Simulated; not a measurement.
# Polymorphs of MgBr2

These are results of an electronic-structure code, DFT PBE, scalar-relativistic, plane waves, PAW, not measurements. All cells share a 420 eV cutoff and Γ-centred k meshes spaced at most 0.3 Å⁻¹ (0.19 for metals, 2π included).

Temperature and zero-point effects are left out. The comparison covers the computed candidates alone. For metals, differences of a few meV/atom aren't resolved. No dispersion correction is applied, so the spacing between layers, chains or molecules is poorly fixed, and with it the volume and density (MgBr2 P-3m1, MgBr2 R-3m). No run is spin-polarised.

```
#                   started from         space group  atoms  V (Å³/atom)  ΔE (meV/atom)  gap on mesh (eV)  rattle test
1                  database cell     P-3m1 (No. 164)      3         31.7              0              4.47            -
2          cadmium chloride type      R-3m (No. 166)      3         31.3              0              4.47      returns
3                    rutile type  P4_2/mnm (No. 136)      6         27.7             71              3.06            -
4                   anatase type  I4_1/amd (No. 141)      6         29.1             83              3.51            -
5  sites of a reported VSi2 cell    P6_422 (No. 181)      9         25.3            859              0.00            -
```

The first two are tied within the noise. The first: Space group P-3m1 (No. 164), trigonal, a = 3.883 Å, c = 7.273 Å. Around Mg lie 6 Br at 2.70 Å; Br has 3 Mg at 2.70 Å. Its energy against the elements is -1.509 eV/atom. Energies over the elements count from the lowest elemental structures computed at the same level, with no empirical corrections.

```
Mg Br
1.0
     3.88313    0.00000    0.00000
    -1.94156    3.36288    0.00000
     0.00000    0.00000    7.27253
Mg Br
1 2
Direct
  0.00000 0.00000 0.00000
  0.33333 0.66667 0.20723
  0.66667 0.33333 0.79277
```

The second: Space group R-3m (No. 166), trigonal, a = 3.883 Å, c = 21.552 Å. Around Mg lie 6 Br at 2.70 Å; Br is coordinated by 3 Mg at 2.70 Å.

Timing: 11 of the runs behind this (inputs of 2 to 9 atoms) took 5.3 s to 3 min of wall time each (median 16 s), on one thread of various Arm Neoverse and Intel Xeon processors (where recorded). Launch command of the longest: `dft run input.yaml --threads 1 --pin off --max-ram 2560MiB --backend cpu --events-out ev --progress --plain --runs-dir out`. Some hosts were shared with other jobs. The program was a development build.
